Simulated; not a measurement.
**Si₂P (doublet): PBE, BLYP, r2SCAN, B97M-V, PBE0, B3LYP, wB97M-V over vertical spin and charge gaps, def2-QZVPP**

How well do these functionals follow the top wave-function level for Si₂P (doublet) over vertical spin and charge gaps?

Program: an electronic-structure code, Gaussian basis. Level of theory: def2-QZVPP, all electrons in the functionals. These are calculated values, not measurements.

The runs, in order: PBE, BLYP, r2SCAN, B97M-V, PBE0, B3LYP, wB97M-V, at charge 0, doublet; charge 0, quartet; charge 1, singlet; charge 1, triplet.

5 further runs of the same task are left out: 1 that didn't finish, 4 set aside as unsound or not needed.

### Step 1. The system

The geometry is a PBE0/def2-TZVP stationary point (not a proven minimum).

3 atoms, charge 0, spin multiplicity 2.

Atoms are counted from 1 here; the program's logs count them from 0.

Bond lengths: Si1–P2 2.098 Å, P2–Si3 2.098 Å. Angles: Si1–P2–Si3 117.5°.

No dispersion term is added; B97M-V, wB97M-V hold VV10 nonlocal correlation. B3LYP takes the VWN-RPA correlation.

The geometry shown and the zero of energy belong to the point charge 0, doublet. The yardstick, UCCSD(T), and other wave-function levels (R restricted, U unrestricted, valence and pair active spaces) come from earlier runs.

### Step 2. PBE, charge 0, doublet

The input, in.yaml:

```yaml
crystal:
  periodic: [false, false, false]
  atoms:
    - {symbol: Si, position_ang: [0.000000, -0.386578, 1.794001]}
    - {symbol: P, position_ang: [0.000000, 0.701061, 0.000000]}
    - {symbol: Si, position_ang: [0.000000, -0.386578, -1.794001]}
basis:
  gaussian: {orbitals: "def2-QZVPP.json"}
magnetization: {spin_polarized: true, initial_magnetization: 1}
hamiltonian: {xc: {name: PBE}}
output: {orbitals: {seedname: orbitals}}
```

Run with:

```sh
dft run in.yaml --threads 1 --pin off --events-out ev --progress --plain --max-ram 2393MiB
```

The log of the run:

```text
Functional definition: PBE
  name "PBE"
  cite "Perdew, Burke & Ernzerhof, Phys. Rev. Lett. 77, 3865 (1996) doi:10.1103/PhysRevLett.77.3865"
  parent pbe
  parameter kappa = 0.804
  parameter beta = 0.06672455060314922
  exchange = pbe_x(kappa = kappa, mu = beta*pi^2/3)
  correlation = pbe_c(beta = beta)
1048 factors; their error is unknown
mean field evaluation 1: about -25027.2819 eV, gradient 2.2e1 eV
mean field evaluation 2: about -25007.2082 eV, gradient 5.3e1 eV
mean field evaluation 4: about -25030.5342 eV, gradient 4.6e0 eV
mean field evaluation 8: about -25030.6595 eV, gradient 9.6e-2 eV
mean field evaluation 16: about -25030.6596 eV, gradient 1.9e-4 eV
mean field evaluation 32: about -25030.1566 eV, gradient 4.6e-6 eV
mean field evaluation 64: about -25028.9575 eV, gradient 8.0e-1 eV
mean field -25030.65956045 eV, -919.8597724563 hartree, gradient 9.7e-6 eV, S^2 0.769688; 11 other end points of the search recorded, 0 dependent functions left out
reference -25030.65959611 eV, -919.8597737667 hartree; 22, 21 occupied and 188, 189 virtual orbitals, 1048 factors
Total energy: -25030.65959611 eV, -919.8597737667 hartree
```

It took 44 s on 1 thread of Arm Neoverse V1, shared host; peak memory 0.58 GiB.

From the report: ⟨S²⟩ of the determinant 0.770 (pure doublet: 0.75).

### Step 3. PBE, charge 0, quartet

in.yaml, as its differences from that of step 2:

```diff
@@ -8,3 +8,3 @@
   gaussian: {orbitals: "def2-QZVPP.json"}
-magnetization: {spin_polarized: true, initial_magnetization: 1}
+magnetization: {spin_polarized: true, initial_magnetization: 3}
 hamiltonian: {xc: {name: PBE}}
```

Same command.

The log of the run, cut to the lines that bear on the results:

```text
Functional definition: PBE
  name "PBE"
  cite "Perdew, Burke & Ernzerhof, Phys. Rev. Lett. 77, 3865 (1996) doi:10.1103/PhysRevLett.77.3865"
  parent pbe
[...]
1048 factors; their error is unknown
[...]
mean field -25028.42686324 eV, -919.7777223471 hartree, gradient 5.9e-6 eV, S^2 3.786344; 17 other end points of the search recorded, 0 dependent functions left out
reference -25028.42690065 eV, -919.7777237217 hartree; 23, 20 occupied and 187, 190 virtual orbitals, 1048 factors
Total energy: -25028.42690065 eV, -919.7777237217 hartree
```

Wall time 86 s (1 thread of Arm Neoverse V1, shared host); peak memory 0.65 GiB.

From the report: ⟨S²⟩ of the determinant 3.786 (pure quartet: 3.75).

From charge 0, doublet: +51.5 kcal/mol.

### Step 4. PBE, charge 1, singlet

in.yaml, as its differences from that of step 3:

```diff
@@ -8,3 +8,4 @@
   gaussian: {orbitals: "def2-QZVPP.json"}
-magnetization: {spin_polarized: true, initial_magnetization: 3}
+total_charge: 1
+magnetization: {spin_polarized: true, initial_magnetization: 0}
 hamiltonian: {xc: {name: PBE}}
```

Same command.

The log of the run:

```text
Functional definition: PBE
  name "PBE"
  cite "Perdew, Burke & Ernzerhof, Phys. Rev. Lett. 77, 3865 (1996) doi:10.1103/PhysRevLett.77.3865"
  parent pbe
  parameter kappa = 0.804
  parameter beta = 0.06672455060314922
  exchange = pbe_x(kappa = kappa, mu = beta*pi^2/3)
  correlation = pbe_c(beta = beta)
1048 factors; their error is unknown
mean field evaluation 1: about -25014.7976 eV, gradient 3.7e1 eV
mean field evaluation 2: about -24968.6534 eV, gradient 7.8e1 eV
mean field evaluation 4: about -25022.6944 eV, gradient 1.3e1 eV
mean field evaluation 8: about -25023.7328 eV, gradient 1.5e-1 eV
mean field evaluation 16: about -25023.7276 eV, gradient 2.5e-5 eV
mean field -25023.72758339 eV, -919.6050269978 hartree, gradient 2.5e-5 eV, S^2 0.000000; 0 other end points of the search recorded, 0 dependent functions left out
reference -25023.72762235 eV, -919.6050284296 hartree; 21, 21 occupied and 189, 189 virtual orbitals, 1048 factors
Total energy: -25023.72762235 eV, -919.6050284296 hartree
```

Run time: 7 s. Hardware: 1 thread of Arm Neoverse V1, shared host; peak memory 0.29 GiB.

From the report: ⟨S²⟩ of the determinant 0.000 (pure singlet: 0.00).

From charge 0, doublet: +159.9 kcal/mol.

### Step 5. PBE, charge 1, triplet

in.yaml, as its differences from that of step 4:

```diff
@@ -9,3 +9,3 @@
 total_charge: 1
-magnetization: {spin_polarized: true, initial_magnetization: 0}
+magnetization: {spin_polarized: true, initial_magnetization: 2}
 hamiltonian: {xc: {name: PBE}}
```

Same command.

The log of the run, cut to the lines that bear on the results:

```text
Functional definition: PBE
  name "PBE"
  cite "Perdew, Burke & Ernzerhof, Phys. Rev. Lett. 77, 3865 (1996) doi:10.1103/PhysRevLett.77.3865"
  parent pbe
[...]
1048 factors; their error is unknown
[...]
mean field -25021.59163563 eV, -919.5265323656 hartree, gradient 9.2e-7 eV, S^2 2.008607; 22 other end points of the search recorded, 0 dependent functions left out
reference -25021.59167741 eV, -919.5265339009 hartree; 22, 20 occupied and 188, 190 virtual orbitals, 1048 factors
Total energy: -25021.59167741 eV, -919.5265339009 hartree
```

Run time: 85 s. Hardware: 1 thread of Arm Neoverse V1, shared host; peak memory 0.63 GiB.

From the report: ⟨S²⟩ of the determinant 2.009 (pure triplet: 2.00).

From charge 0, doublet: +209.1 kcal/mol.

### Step 6. BLYP, charge 0, doublet

in.yaml, as its differences from that of step 5:

```diff
@@ -8,5 +8,3 @@
   gaussian: {orbitals: "def2-QZVPP.json"}
-total_charge: 1
-magnetization: {spin_polarized: true, initial_magnetization: 2}
-hamiltonian: {xc: {name: PBE}}
-output: {orbitals: {seedname: orbitals}}
+magnetization: {spin_polarized: true, initial_magnetization: 1}
+hamiltonian: {xc: {name: BLYP}}
```

Launched as before.

The log of the run, cut to the lines that bear on the results:

```text
Functional definition: BLYP
  name "BLYP"
  cite "Becke, Phys. Rev. A 38, 3098 (1988) doi:10.1103/PhysRevA.38.3098"
  cite "Lee, Yang & Parr, Phys. Rev. B 37, 785 (1988) doi:10.1103/PhysRevB.37.785"
[...]
1048 factors; their error is unknown
[...]
mean field -25043.18049218 eV, -920.3199082102 hartree, gradient 1.2e-5 eV, S^2 0.763887; 12 other end points of the search recorded, 0 dependent functions left out
reference -25043.18076004 eV, -920.3199180540 hartree; 22, 21 occupied and 188, 189 virtual orbitals, 1048 factors
Total energy: -25043.18076004 eV, -920.3199180540 hartree
```

It took 45 s on 1 thread of Arm Neoverse V1, shared host; peak memory 0.58 GiB.

From the report: ⟨S²⟩ of the determinant 0.764 (pure doublet: 0.75).

### Step 7. BLYP, charge 0, quartet

in.yaml, as its differences from that of step 6:

```diff
@@ -8,3 +8,3 @@
   gaussian: {orbitals: "def2-QZVPP.json"}
-magnetization: {spin_polarized: true, initial_magnetization: 1}
+magnetization: {spin_polarized: true, initial_magnetization: 3}
 hamiltonian: {xc: {name: BLYP}}
```

Launched as before.

The log of the run, cut to the lines that bear on the results:

```text
Functional definition: BLYP
  name "BLYP"
  cite "Becke, Phys. Rev. A 38, 3098 (1988) doi:10.1103/PhysRevA.38.3098"
  cite "Lee, Yang & Parr, Phys. Rev. B 37, 785 (1988) doi:10.1103/PhysRevB.37.785"
[...]
1048 factors; their error is unknown
[...]
mean field -25040.82091437 eV, -920.2331953252 hartree, gradient 8.7e-6 eV, S^2 3.776612; 13 other end points of the search recorded, 0 dependent functions left out
reference -25040.82118025 eV, -920.2332050959 hartree; 23, 20 occupied and 187, 190 virtual orbitals, 1048 factors
Total energy: -25040.82118025 eV, -920.2332050959 hartree
```

Wall time 82 s (1 thread of Arm Neoverse V1, shared host); peak memory 0.62 GiB.

From the report: ⟨S²⟩ of the determinant 3.777 (pure quartet: 3.75).

From charge 0, doublet: +54.4 kcal/mol.

### Step 8. BLYP, charge 1, singlet

in.yaml, as its differences from that of step 7:

```diff
@@ -8,3 +8,4 @@
   gaussian: {orbitals: "def2-QZVPP.json"}
-magnetization: {spin_polarized: true, initial_magnetization: 3}
+total_charge: 1
+magnetization: {spin_polarized: true, initial_magnetization: 0}
 hamiltonian: {xc: {name: BLYP}}
```

The command is unchanged.

The log of the run:

```text
Functional definition: BLYP
  name "BLYP"
  cite "Becke, Phys. Rev. A 38, 3098 (1988) doi:10.1103/PhysRevA.38.3098"
  cite "Lee, Yang & Parr, Phys. Rev. B 37, 785 (1988) doi:10.1103/PhysRevB.37.785"
  parameter beta = 0.0042
  parameter a = 0.04918
  parameter b = 0.132
  parameter c = 0.2533
  parameter d = 0.349
  exchange = b88_x(beta = beta)
  correlation = lyp_c(a = a, b = b, c = c, d = d)
1048 factors; their error is unknown
mean field evaluation 1: about -25026.8779 eV, gradient 3.9e1 eV
mean field evaluation 2: about -24976.1700 eV, gradient 8.1e1 eV
mean field evaluation 4: about -25035.2467 eV, gradient 1.4e1 eV
mean field evaluation 8: about -25036.5044 eV, gradient 1.7e-1 eV
mean field evaluation 16: about -25036.4992 eV, gradient 9.7e-5 eV
mean field -25036.49920748 eV, -920.0743755263 hartree, gradient 8.5e-6 eV, S^2 0.000000; 0 other end points of the search recorded, 0 dependent functions left out
reference -25036.49949279 eV, -920.0743860113 hartree; 21, 21 occupied and 189, 189 virtual orbitals, 1048 factors
Total energy: -25036.49949279 eV, -920.0743860113 hartree
```

Wall time 8.5 s (1 thread of Arm Neoverse V1, shared host); peak memory 0.29 GiB.

From the report: ⟨S²⟩ of the determinant 0.000 (pure singlet: 0.00).

From charge 0, doublet: +154.1 kcal/mol.

### Step 9. BLYP, charge 1, triplet

in.yaml, as its differences from that of step 8:

```diff
@@ -9,3 +9,3 @@
 total_charge: 1
-magnetization: {spin_polarized: true, initial_magnetization: 0}
+magnetization: {spin_polarized: true, initial_magnetization: 2}
 hamiltonian: {xc: {name: BLYP}}
```

Same command.

The log of the run, cut to the lines that bear on the results:

```text
Functional definition: BLYP
  name "BLYP"
  cite "Becke, Phys. Rev. A 38, 3098 (1988) doi:10.1103/PhysRevA.38.3098"
  cite "Lee, Yang & Parr, Phys. Rev. B 37, 785 (1988) doi:10.1103/PhysRevB.37.785"
[...]
1048 factors; their error is unknown
[...]
mean field -25034.29317387 eV, -919.9933052865 hartree, gradient 2.9e-6 eV, S^2 2.004910; 17 other end points of the search recorded, 0 dependent functions left out
reference -25034.29346397 eV, -919.9933159473 hartree; 22, 20 occupied and 188, 190 virtual orbitals, 1048 factors
Total energy: -25034.29346397 eV, -919.9933159473 hartree
```

It took 98 s on 1 thread of Arm Neoverse V1, shared host; peak memory 0.62 GiB.

From the report: ⟨S²⟩ of the determinant 2.005 (pure triplet: 2.00).

From charge 0, doublet: +204.9 kcal/mol.

### Step 10. r2SCAN, charge 0, doublet

in.yaml, as its differences from that of step 9:

```diff
@@ -8,4 +8,3 @@
   gaussian: {orbitals: "def2-QZVPP.json"}
-total_charge: 1
-magnetization: {spin_polarized: true, initial_magnetization: 2}
-hamiltonian: {xc: {name: BLYP}}
+magnetization: {spin_polarized: true, initial_magnetization: 1}
+hamiltonian: {xc: {name: r2SCAN}}
```

The command is unchanged.

The log of the run, cut to the lines that bear on the results:

```text
Functional definition: r2SCAN
  name "r2SCAN"
  cite "Furness, Kaplan, Ning, Perdew & Sun, J. Phys. Chem. Lett. 11, 8208 (2020) doi:10.1021/acs.jpclett.0c02405"
  cite "Furness, Kaplan, Ning, Perdew & Sun, J. Phys. Chem. Lett. 11, 9248 (2020) doi:10.1021/acs.jpclett.0c03077"
  parent r2scan
[...]
1048 factors; their error is unknown
[...]
mean field -25040.38950435 eV, -920.2173412991 hartree, gradient 9.7e-6 eV, S^2 0.797037; 11 other end points of the search recorded, 0 dependent functions left out
reference -25040.38952165 eV, -920.2173419349 hartree; 22, 21 occupied and 188, 189 virtual orbitals, 1048 factors
Total energy: -25040.38952165 eV, -920.2173419349 hartree
```

Wall time 93 s (1 thread of Arm Neoverse V1, shared host); peak memory 0.6 GiB.

From the report: ⟨S²⟩ of the determinant 0.797 (pure doublet: 0.75).

### Step 11. r2SCAN, charge 0, quartet

in.yaml, as its differences from that of step 10:

```diff
@@ -8,3 +8,3 @@
   gaussian: {orbitals: "def2-QZVPP.json"}
-magnetization: {spin_polarized: true, initial_magnetization: 1}
+magnetization: {spin_polarized: true, initial_magnetization: 3}
 hamiltonian: {xc: {name: r2SCAN}}
```

Same command.

The log of the run, cut to the lines that bear on the results:

```text
Functional definition: r2SCAN
  name "r2SCAN"
  cite "Furness, Kaplan, Ning, Perdew & Sun, J. Phys. Chem. Lett. 11, 8208 (2020) doi:10.1021/acs.jpclett.0c02405"
  cite "Furness, Kaplan, Ning, Perdew & Sun, J. Phys. Chem. Lett. 11, 9248 (2020) doi:10.1021/acs.jpclett.0c03077"
  parent r2scan
[...]
1048 factors; their error is unknown
[...]
mean field -25038.26976760 eV, -920.1394424104 hartree, gradient 1.1e-5 eV, S^2 3.818727; 9 other end points of the search recorded, 0 dependent functions left out
reference -25038.26978524 eV, -920.1394430588 hartree; 23, 20 occupied and 187, 190 virtual orbitals, 1048 factors
Total energy: -25038.26978524 eV, -920.1394430588 hartree
```

Wall time 3.3 min (1 thread of Arm Neoverse V1, shared host); peak memory 0.7 GiB.

From the report: ⟨S²⟩ of the determinant 3.819 (pure quartet: 3.75).

From charge 0, doublet: +48.9 kcal/mol.

### Step 12. r2SCAN, charge 1, singlet

in.yaml, as its differences from that of step 11:

```diff
@@ -8,3 +8,4 @@
   gaussian: {orbitals: "def2-QZVPP.json"}
-magnetization: {spin_polarized: true, initial_magnetization: 3}
+total_charge: 1
+magnetization: {spin_polarized: true, initial_magnetization: 0}
 hamiltonian: {xc: {name: r2SCAN}}
```

Launched as before.

The log of the run:

```text
Functional definition: r2SCAN
  name "r2SCAN"
  cite "Furness, Kaplan, Ning, Perdew & Sun, J. Phys. Chem. Lett. 11, 8208 (2020) doi:10.1021/acs.jpclett.0c02405"
  cite "Furness, Kaplan, Ning, Perdew & Sun, J. Phys. Chem. Lett. 11, 9248 (2020) doi:10.1021/acs.jpclett.0c03077"
  parent r2scan
  parameter k0 = 0.174
  parameter k1 = 0.065
  parameter a1 = 4.9479
  exchange = r2scan_x(k0 = k0, k1 = k1, a1 = a1)
  correlation = r2scan_c
1048 factors; their error is unknown
mean field evaluation 1: about -25025.8769 eV, gradient 3.4e1 eV
mean field evaluation 2: about -24992.6803 eV, gradient 6.8e1 eV
mean field evaluation 4: about -25032.8601 eV, gradient 8.4e0 eV
mean field evaluation 8: about -25033.2967 eV, gradient 1.3e-1 eV
mean field evaluation 16: about -25033.2967 eV, gradient 9.5e-6 eV
mean field -25033.29673096 eV, -919.9566866849 hartree, gradient 1.2e-5 eV, S^2 0.000000; 2 other end points of the search recorded, 0 dependent functions left out
reference -25033.29674803 eV, -919.9566873121 hartree; 21, 21 occupied and 189, 189 virtual orbitals, 1048 factors
Total energy: -25033.29674803 eV, -919.9566873121 hartree
```

Wall time 20 s (1 thread of Arm Neoverse V1, shared host); peak memory 0.33 GiB.

From the report: ⟨S²⟩ of the determinant 0.000 (pure singlet: 0.00).

From charge 0, doublet: +163.6 kcal/mol.

### Step 13. r2SCAN, charge 1, triplet

in.yaml, as its differences from that of step 12:

```diff
@@ -9,3 +9,3 @@
 total_charge: 1
-magnetization: {spin_polarized: true, initial_magnetization: 0}
+magnetization: {spin_polarized: true, initial_magnetization: 2}
 hamiltonian: {xc: {name: r2SCAN}}
```

Same command.

The log of the run, cut to the lines that bear on the results:

```text
Functional definition: r2SCAN
  name "r2SCAN"
  cite "Furness, Kaplan, Ning, Perdew & Sun, J. Phys. Chem. Lett. 11, 8208 (2020) doi:10.1021/acs.jpclett.0c02405"
  cite "Furness, Kaplan, Ning, Perdew & Sun, J. Phys. Chem. Lett. 11, 9248 (2020) doi:10.1021/acs.jpclett.0c03077"
  parent r2scan
[...]
1048 factors; their error is unknown
[...]
mean field -25031.28443721 eV, -919.8827362533 hartree, gradient 1.7e-6 eV, S^2 2.021259; 18 other end points of the search recorded, 0 dependent functions left out
reference -25031.28445537 eV, -919.8827369208 hartree; 22, 20 occupied and 188, 190 virtual orbitals, 1048 factors
Total energy: -25031.28445537 eV, -919.8827369208 hartree
```

Run time: 4.3 min. Hardware: 1 thread of Arm Neoverse V1, shared host; peak memory 0.7 GiB.

From the report: ⟨S²⟩ of the determinant 2.021 (pure triplet: 2.00).

From charge 0, doublet: +210.0 kcal/mol.

### Step 14. B97M-V, charge 0, doublet

in.yaml, as its differences from that of step 13:

```diff
@@ -8,4 +8,3 @@
   gaussian: {orbitals: "def2-QZVPP.json"}
-total_charge: 1
-magnetization: {spin_polarized: true, initial_magnetization: 2}
-hamiltonian: {xc: {name: r2SCAN}}
+magnetization: {spin_polarized: true, initial_magnetization: 1}
+hamiltonian: {xc: {name: B97M-V}}
```

Launched as before.

The log of the run, cut to the lines that bear on the results:

```text
Functional definition: B97M-V
  name "B97M-V"
  cite "Mardirossian & Head-Gordon, J. Chem. Phys. 142, 074111 (2015) doi:10.1063/1.4907719"
  cite "Becke, J. Chem. Phys. 107, 8554 (1997) doi:10.1063/1.475007"
  cite "Vydrov & Van Voorhis, J. Chem. Phys. 133, 244103 (2010) doi:10.1063/1.3521275"
  # Of w^i u^j: cxij and so on, Table III.
[...]
  gx(w, u) = cx00 + cx01*u + cx02*u^2 + (cx10 + cx11*u)*w
  gss(w, u) = css00 + css02*u^2 + css10*w + (css32*w^3 + css42*w^4)*u^2
  gos(w, u) = cos00 + cos01*u + cos03*u^3 + cos10*w + cos32*w^3*u^2
[...]
      + integral(e_c_pw_mod_opposite_spin*gos(b97_w_opposite, b97_u_opposite)) + vv10(b, c)
1048 factors; their error is unknown
[...]
mean field -25036.19418047 eV, -920.0631659904 hartree, gradient 2.5e-6 eV, S^2 0.778608; 9 other end points of the search recorded, 0 dependent functions left out
reference -25036.19423222 eV, -920.0631678922 hartree; 22, 21 occupied and 188, 189 virtual orbitals, 1048 factors
Total energy: -25036.19423222 eV, -920.0631678922 hartree
```

Run time: 2.1 min. Hardware: 1 thread of Arm Neoverse V1, shared host; peak memory 0.68 GiB.

From the report: ⟨S²⟩ of the determinant 0.779 (pure doublet: 0.75).

### Step 15. B97M-V, charge 0, quartet

in.yaml, as its differences from that of step 14:

```diff
@@ -8,3 +8,3 @@
   gaussian: {orbitals: "def2-QZVPP.json"}
-magnetization: {spin_polarized: true, initial_magnetization: 1}
+magnetization: {spin_polarized: true, initial_magnetization: 3}
 hamiltonian: {xc: {name: B97M-V}}
```

Same command.

The log of the run, cut to the lines that bear on the results:

```text
Functional definition: B97M-V
  name "B97M-V"
  cite "Mardirossian & Head-Gordon, J. Chem. Phys. 142, 074111 (2015) doi:10.1063/1.4907719"
  cite "Becke, J. Chem. Phys. 107, 8554 (1997) doi:10.1063/1.475007"
  cite "Vydrov & Van Voorhis, J. Chem. Phys. 133, 244103 (2010) doi:10.1063/1.3521275"
  # Of w^i u^j: cxij and so on, Table III.
[...]
  gx(w, u) = cx00 + cx01*u + cx02*u^2 + (cx10 + cx11*u)*w
  gss(w, u) = css00 + css02*u^2 + css10*w + (css32*w^3 + css42*w^4)*u^2
  gos(w, u) = cos00 + cos01*u + cos03*u^3 + cos10*w + cos32*w^3*u^2
[...]
      + integral(e_c_pw_mod_opposite_spin*gos(b97_w_opposite, b97_u_opposite)) + vv10(b, c)
1048 factors; their error is unknown
[...]
mean field -25033.88943486 eV, -919.9784681512 hartree, gradient 2.4e-6 eV, S^2 3.785393; 9 other end points of the search recorded, 0 dependent functions left out
reference -25033.88948785 eV, -919.9784700989 hartree; 23, 20 occupied and 187, 190 virtual orbitals, 1048 factors
Total energy: -25033.88948785 eV, -919.9784700989 hartree
```

Wall time 5.8 min (1 thread of Arm Neoverse V1, shared host); peak memory 0.79 GiB.

From the report: ⟨S²⟩ of the determinant 3.785 (pure quartet: 3.75).

From charge 0, doublet: +53.1 kcal/mol.

### Step 16. B97M-V, charge 1, singlet

in.yaml, as its differences from that of step 15:

```diff
@@ -8,3 +8,4 @@
   gaussian: {orbitals: "def2-QZVPP.json"}
-magnetization: {spin_polarized: true, initial_magnetization: 3}
+total_charge: 1
+magnetization: {spin_polarized: true, initial_magnetization: 0}
 hamiltonian: {xc: {name: B97M-V}}
```

Same command.

The log of the run, cut to the lines that bear on the results:

```text
Functional definition: B97M-V
  name "B97M-V"
  cite "Mardirossian & Head-Gordon, J. Chem. Phys. 142, 074111 (2015) doi:10.1063/1.4907719"
  cite "Becke, J. Chem. Phys. 107, 8554 (1997) doi:10.1063/1.475007"
  cite "Vydrov & Van Voorhis, J. Chem. Phys. 133, 244103 (2010) doi:10.1063/1.3521275"
  # Of w^i u^j: cxij and so on, Table III.
[...]
  gx(w, u) = cx00 + cx01*u + cx02*u^2 + (cx10 + cx11*u)*w
  gss(w, u) = css00 + css02*u^2 + css10*w + (css32*w^3 + css42*w^4)*u^2
  gos(w, u) = cos00 + cos01*u + cos03*u^3 + cos10*w + cos32*w^3*u^2
[...]
      + integral(e_c_pw_mod_opposite_spin*gos(b97_w_opposite, b97_u_opposite)) + vv10(b, c)
1048 factors; their error is unknown
[...]
mean field -25029.25317381 eV, -919.8080887005 hartree, gradient 3.3e-5 eV, S^2 0.000000; 1 other end points of the search recorded, 0 dependent functions left out
reference -25029.25323122 eV, -919.8080908100 hartree; 21, 21 occupied and 189, 189 virtual orbitals, 1048 factors
Total energy: -25029.25323122 eV, -919.8080908100 hartree
```

It took 27 s on 1 thread of Arm Neoverse V1, shared host; peak memory 0.4 GiB.

From the report: ⟨S²⟩ of the determinant 0.000 (pure singlet: 0.00).

From charge 0, doublet: +160.1 kcal/mol.

(Part 1 of 2 ends here.)
